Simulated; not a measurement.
SnS:
```yaml
crystal:
  lattice:
    - [8.01205, 0.00000, 0.00000]
    - [0.00000, 3.96684, 0.00000]
    - [0.00000, 0.00000, 5.85270]
  atoms:
    - { symbol: Sn, position: [0.60911, 0.25000, 0.68863] }
    - { symbol: Sn, position: [0.10911, 0.25000, 0.81137] }
    - { symbol: Sn, position: [0.39089, 0.75000, 0.31137] }
    - { symbol: Sn, position: [0.89089, 0.75000, 0.18863] }
    - { symbol: S, position: [0.66751, 0.25000, 0.13181] }
    - { symbol: S, position: [0.16751, 0.25000, 0.36819] }
    - { symbol: S, position: [0.33249, 0.75000, 0.86819] }
    - { symbol: S, position: [0.83249, 0.75000, 0.63181] }
```

Relaxed with PBEsol. Special points in fractions of this cell's reciprocal vectors: Γ (0.000, 0.000, 0.000); X (0.500, 0.000, 0.000); S (0.500, 0.500, 0.000); Y (0.000, 0.500, 0.000); Z (0.000, 0.000, 0.500); U (0.500, 0.000, 0.500); R (0.500, 0.500, 0.500); T (0.000, 0.500, 0.500).

List the band energies nearest the Fermi level at these points for PBEsol (plane waves, PAW).

In eV from the Fermi level; about four levels below and three above (degenerate sets whole), none deeper than 8.9 eV; points with the same levels are listed once.

| k | below | above |
|---|---|---|
| Γ | -2.23 -1.45 -0.99 -0.14 | 1.04 1.32 1.39 |
| X | -1.83 -1.83 -1.01 -1.01 | 2.00 2.00 2.23 2.23 |
| S | -2.10 -2.10 -2.10 -2.10 | 2.10 2.10 2.10 2.10 |
| Y | -2.79 -2.79 -1.12 -1.12 | 0.66 0.66 2.96 2.96 |
| Z | -1.62 -1.62 -0.37 -0.37 | 0.91 0.91 1.37 1.37 |
| U | -1.50 -1.50 -1.32 -1.32 | 1.42 1.42 2.26 2.26 |
| R | -1.71 -1.71 -1.71 -1.71 | 1.44 1.44 1.44 1.44 |
| T | -0.52 -0.52 -0.08 -0.08 | 1.32 1.32 2.14 2.14 |

Space group Pnma. Symmetry was held in the PBEsol relaxation; of distortions, only those at the zone centre were tested. The volume moved by 38 % from the start of the relaxation. The measured gap is 1.08 eV (compiled measured gap; kind and temperature not stated; temperature not stated; as given in Manish Kothakonda, Aaron D. Kaplan, Eric B. Isaacs et al., ACS Materials Au (2022), arXiv:2208.02841), which this level misses. The Fermi level of a semimetal is unsure by some 0.05 eV on such meshes. Spin–orbit coupling is left out wherever it is not named.

Potentials: the later of the program's two PAW sets.
